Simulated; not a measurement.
In plane-wave PAW HSE06, CdF₂ in the fluorite structure (Fm-3m) relaxes to a = 5.418 Å. Cd has 8 nearest neighbours from 2.35 Å (cubic); F has 4 nearest neighbours from 2.35 Å (tetrahedral).

The Kohn–Sham gap is 5.14 eV (indirect). The valence maximum lies at W and the conduction minimum at Γ. Gap from HSE06 with spin–orbit coupling: 5.14 eV (at the special points and the edges found without it).

An equation-of-state fit gives a bulk modulus of 103 GPa. Bader charges are Cd +1.56, F -0.78 e.

Measured, for comparison: gap (eV) 7.80 [indirect W–Γ; temperature not stated; as given in Giancarlo Cappellini, Jürgen Furthmüller, Emiliano Cadelano et al., Physical Review B (2013), arXiv:1302.2571] against 5.14 (5.14 with spin–orbit coupling). The calculation is for a static lattice.

The cell was relaxed with HSE06 under the symmetry of its start. The hybrid was solved on a coarse mesh, the path and, where they were found, the r²SCAN edge points; its band edges are the extreme levels among these. Spin–orbit coupling is left out wherever it is not named.

Potentials: the later of the program's two PAW sets.
